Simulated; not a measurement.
# AlLiH2 (singlet): one geometry, many settings at distance Al1–Li2 = 4.908 Å, part 2 of 2

Gaussian basis; the settings change from run to run. Earlier steps stand in the parts before.

## Step 6: CCSDTQ on UHF/STO-3G

The input, in.yaml:

```yaml
crystal:
  periodic: [false, false, false]
  atoms:
    - {symbol: Al, position_ang: [0.000000, 0.000000, 0.894488]}
    - {symbol: Li, position_ang: [0.000000, 0.000000, -4.013512]}
    - {symbol: H, position_ang: [0.000000, 1.307862, 1.846897]}
    - {symbol: H, position_ang: [0.000000, -1.307862, 1.846897]}
basis:
  gaussian: {orbitals: STO-3G}
magnetization: {spin_polarized: true, initial_magnetization: 0}
correlation: {method: ccsdtq, electrons: outside_noble_gas}
output: {forces: true}
```

Command:

```console
> dft run in.yaml --threads 1 --pin off --events-out ev --progress --plain --max-ram 2393MiB
```

Standard output:

```text
Functional definition: HF
  name "HF"
  cite "Fock, Z. Phys. 61, 126 (1930) doi:10.1007/BF01340294"
  parent pbe
  exchange = exact_x
  correlation = 0
241 factors; integrals over basis functions are off by at most 1.1e-7 eV
mean field evaluation 1: about -6726.9952 eV, gradient 1.0e1 eV
mean field evaluation 2: about -6726.9892 eV, gradient 1.0e1 eV
mean field evaluation 4: about -6729.4044 eV, gradient 2.8e0 eV
mean field evaluation 8: about -6729.6254 eV, gradient 2.0e-4 eV
mean field evaluation 16: about -6731.4418 eV, gradient 2.2e0 eV
mean field evaluation 32: about -6731.7465 eV, gradient 3.2e-3 eV
mean field evaluation 64: about -6731.7465 eV, gradient 1.1e-3 eV
mean field evaluation 96: about -6731.7465 eV, gradient 4.6e-4 eV
mean field evaluation 128: about -6729.2530 eV, gradient 3.0e0 eV
mean field evaluation 160: about -6729.4009 eV, gradient 1.1e-3 eV
mean field evaluation 192: about -6729.4009 eV, gradient 7.4e-4 eV
mean field evaluation 224: about -6727.4491 eV, gradient 3.0e0 eV
mean field evaluation 256: about -6725.2258 eV, gradient 3.0e-3 eV
mean field evaluation 288: about -6725.2205 eV, gradient 1.0e-3 eV
mean field evaluation 320: about -6722.4483 eV, gradient 1.7e-4 eV
mean field evaluation 352: about -6729.0780 eV, gradient 6.9e-4 eV
mean field -6731.74648815 eV, -247.3871204979 hartree, gradient 2.9e-6 eV, S^2 0.984307; 9 other end points of the search recorded, 0 dependent functions left out
determinant -6731.74648815 eV, -247.3871204979 hartree, with singles and doubles -6732.83851258 eV, -247.4272516554 hartree
determinant -6729.45658429 eV, -247.3029680833 hartree, with singles and doubles -6730.54085249 eV, -247.3428142046 hartree
determinant -6729.40855376 eV, -247.3012029936 hartree, with singles and doubles -6730.49830005 eV, -247.3412504314 hartree
determinant -6729.40090167 eV, -247.3009217845 hartree, with singles and doubles -6730.48995725 eV, -247.3409438389 hartree
determinant -6729.07795809 eV, -247.2890538269 hartree, with singles and doubles -6731.72084487 eV, -247.3861781246 hartree
determinant -6729.62538101 eV, -247.3091712480 hartree, with singles and doubles -6732.78831940 eV, -247.4254070901 hartree
6 core orbitals not correlated: weight in the atoms' cores, before any rotation towards them, 1.000 or more for the frozen orbitals, at most 0.000 for the correlated occupied ones
reference -6731.74648815 eV, -247.3871204979 hartree; 3, 3 occupied and 7, 7 virtual orbitals, 241 factors
second order -0.68562556 eV of doubles, -0.00000000 eV of singles
cycle   1  -0.92483348 eV  change   -2.4e-1 eV  update   4.9e-2
cycle   2  -1.10011472 eV  change   -1.8e-1 eV  update   2.4e-2
cycle   3  -1.10780815 eV  change   -7.7e-3 eV  update   7.8e-3
cycle   4  -1.11172170 eV  change   -3.9e-3 eV  update   4.3e-3
cycle   5  -1.11233494 eV  change   -6.1e-4 eV  update   3.4e-3
cycle   6  -1.11179939 eV  change    5.4e-4 eV  update   3.0e-3
cycle   7  -1.11203064 eV  change   -2.3e-4 eV  update   2.8e-3
cycle   8  -1.11262184 eV  change   -5.9e-4 eV  update   2.8e-3
cycle   9  -1.11315103 eV  change   -5.3e-4 eV  update   2.8e-3
cycle  10  -1.11384122 eV  change   -6.9e-4 eV  update   2.8e-3
cycle  11  -1.11462837 eV  change   -7.9e-4 eV  update   2.8e-3
cycle  12  -1.11529132 eV  change   -6.6e-4 eV  update   2.8e-3
cycle  13  -1.11752526 eV  change   -2.2e-3 eV  update   2.8e-3
cycle  14  -1.12450890 eV  change   -7.0e-3 eV  update   3.2e-3
cycle  15  -1.14282003 eV  change   -1.8e-2 eV  update   9.4e-3
cycle  16  -1.15680125 eV  change   -1.4e-2 eV  update   3.3e-2
cycle  17  -1.15419380 eV  change    2.6e-3 eV  update   4.5e-2
cycle  18  -1.16259546 eV  change   -8.4e-3 eV  update   5.8e-2
cycle   1  -1.16199619 eV  update   1.1e-2
cycle   2  -1.16202468 eV  change   -2.8e-5 eV  update   1.5e-2
cycle   3  -1.16208161 eV  change   -5.7e-5 eV  update   1.5e-2
cycle   4  -1.16208556 eV  change   -3.9e-6 eV  update   7.4e-3
cycle   5  -1.16206504 eV  change    2.1e-5 eV  update   1.4e-3
cycle   6  -1.16205784 eV  change    7.2e-6 eV  update   2.1e-3
cycle   7  -1.16206336 eV  change   -5.5e-6 eV  update   2.7e-3
cycle   8  -1.16207386 eV  change   -1.1e-5 eV  update   3.7e-3
cycle   9  -1.16208556 eV  change   -1.2e-5 eV  update   2.8e-3
cycle  10  -1.16208906 eV  change   -3.5e-6 eV  update   3.1e-3
cycle  11  -1.16209200 eV  change   -2.9e-6 eV  update   4.5e-3
cycle  12  -1.16209162 eV  change    3.9e-7 eV  update   2.3e-3
cycle  13  -1.16209128 eV  change    3.4e-7 eV  update   5.3e-4
cycle  14  -1.16209147 eV  change   -1.8e-7 eV  update   1.4e-4
cycle  15  -1.16209149 eV  change   -2.0e-8 eV  update   8.0e-5
cycle  16  -1.16209143 eV  change    5.9e-8 eV  update   8.2e-5
cycle  17  -1.16209202 eV  change   -5.9e-7 eV  update   1.2e-4
cycle  18  -1.16209210 eV  change   -8.7e-8 eV  update   2.4e-4
cycle  19  -1.16209161 eV  change    4.9e-7 eV  update   2.0e-4
cycle  20  -1.16209121 eV  change    4.0e-7 eV  update   5.6e-4
cycle  21  -1.16209122 eV  change   -8.0e-9 eV  update   1.1e-4
cycle  22  -1.16209150 eV  change   -2.8e-7 eV  update   6.5e-4
cycle  23  -1.16209272 eV  change   -1.2e-6 eV  update   2.2e-4
cycle  24  -1.16210106 eV  change   -8.3e-6 eV  update   1.4e-3
cycle  25  -1.16213915 eV  change   -3.8e-5 eV  update   2.7e-3
cycle  26  -1.16217654 eV  change   -3.7e-5 eV  update   7.4e-3
cycle  27  -1.16219460 eV  change   -1.8e-5 eV  update   4.9e-3
cycle  28  -1.16220729 eV  change   -1.3e-5 eV  update   1.7e-3
cycle  29  -1.16221528 eV  change   -8.0e-6 eV  update   2.8e-3
cycle  30  -1.16221865 eV  change   -3.4e-6 eV  update   9.9e-4
cycle  31  -1.16222051 eV  change   -1.9e-6 eV  update   1.2e-4
cycle  32  -1.16222571 eV  change   -5.2e-6 eV  update   3.7e-4
cycle  33  -1.16222733 eV  change   -1.6e-6 eV  update   1.1e-3
cycle  34  -1.16222779 eV  change   -4.6e-7 eV  update   8.2e-4
cycle  35  -1.16222818 eV  change   -3.9e-7 eV  update   4.9e-4
cycle  36  -1.16222785 eV  change    3.3e-7 eV  update   3.4e-4
cycle  37  -1.16222771 eV  change    1.5e-7 eV  update   1.1e-4
cycle  38  -1.16222748 eV  change    2.3e-7 eV  update   3.9e-5
cycle  39  -1.16222708 eV  change    4.0e-7 eV  update   1.9e-4
cycle  40  -1.16222691 eV  change    1.7e-7 eV  update   4.1e-5
cycle  41  -1.16222687 eV  change    4.1e-8 eV  update   3.2e-5
cycle  42  -1.16222681 eV  change    5.9e-8 eV  update   8.3e-5
cycle  43  -1.16222679 eV  change    2.2e-8 eV  update   8.8e-5
cycle  44  -1.16222671 eV  change    7.5e-8 eV  update   5.1e-5
cycle  45  -1.16222652 eV  change    1.9e-7 eV  update   5.2e-5
cycle  46  -1.16222611 eV  change    4.2e-7 eV  update   7.2e-5
cycle  47  -1.16222553 eV  change    5.7e-7 eV  update   9.4e-5
cycle  48  -1.16222474 eV  change    7.9e-7 eV  update   1.1e-4
cycle  49  -1.16222426 eV  change    4.8e-7 eV  update   1.0e-4
cycle  50  -1.16222410 eV  change    1.6e-7 eV  update   2.5e-5
cycle  51  -1.16222407 eV  change    3.1e-8 eV  update   5.9e-5
cycle  52  -1.16222403 eV  change    3.6e-8 eV  update   5.2e-5
cycle  53  -1.16222401 eV  change    2.0e-8 eV  update   1.5e-5
cycle  54  -1.16222398 eV  change    3.5e-8 eV  update   7.8e-6
cycle  55  -1.16222395 eV  change    3.2e-8 eV  update   1.1e-5
cycle  56  -1.16222393 eV  change    1.2e-8 eV  update   6.1e-6
cycle  57  -1.16222393 eV  change    5.9e-9 eV  update   7.0e-6
cycle  58  -1.16222392 eV  change    6.8e-9 eV  update   7.0e-6
cycle  59  -1.16222392 eV  change   4.3e-11 eV  update   2.5e-6
cycle  60  -1.16222392 eV  change   -2.5e-9 eV  update   4.7e-7
WARN: these amplitudes may be one of several solutions (largest doubles amplitude 0.84, level shift 0.00 eV)
the calculation of the forces begins
Total energy: -6732.90871207 eV, -247.4298314393 hartree
Atom 0 at     0.000000     0.000000     0.894488 Å, force    -0.000000     0.000000     1.936714 eV/Å
Atom 1 at     0.000000     0.000000    -4.013512 Å, force     0.000000     0.000000     0.368468 eV/Å
Atom 2 at     0.000000     1.307862     1.846897 Å, force     0.000000    -1.145439    -1.152591 eV/Å
Atom 3 at     0.000000    -1.307862     1.846897 Å, force     0.000000     1.145439    -1.152591 eV/Å
Dipole moment:    -0.000000     0.000000    -0.333289 e Å
```

Run time: 75 s. Hardware: 1 thread of AMD EPYC 9B14, shared host.

From the report: ⟨S²⟩ of the determinant 0.984 (pure singlet: 0.00); correlation -1.1622 eV; T1 0.072; largest double amplitude 0.84. The determinant is far from a pure spin state, so its energy mixes those of several spin states (harmless only where they are near-degenerate, as at dissociation). The report flags that the cluster equations may have other roots.

## Step 7: The runs in one table

Where basis and cores are those of an earlier FCI/6-31G run (-6815.6400 eV), and the state is the same kind, the miss against it is given. † marks a result that the program doubts.

```csv
level,correlated,functions,energy (eV),from FCI (meV),time
CISD/pcseg-2,valence,77,-6817.5494,,1.8 s
CISDT/6-31G,outside noble gas,26,-6815.4187,221.3,0.48 s
BCCD/6-31G* (on r2SCAN orbitals),outside noble gas,38,-6816.3663,,7.5 s
CCSDT on UHF/STO-3G †,all,16,-6733.0998,,14 s
CCSDTQ on UHF/STO-3G †,outside noble gas,16,-6732.9087,,75 s
```

## Step 8: Results

The summary covers parts 1 to 2.

| quantity | value |
| --- | --- |
| runs | 5 |
| quickest | CISDT/6-31G, 0.48 s |
| slowest | CCSDTQ on UHF/STO-3G †, 75 s |

**Reading.** Total energies in different bases, with other cores or another treatment of relativity can't be set against each other. CCSDTQ on UHF/STO-3G † took 155 times as long as CISDT/6-31G; the jobs differ in more than the method.
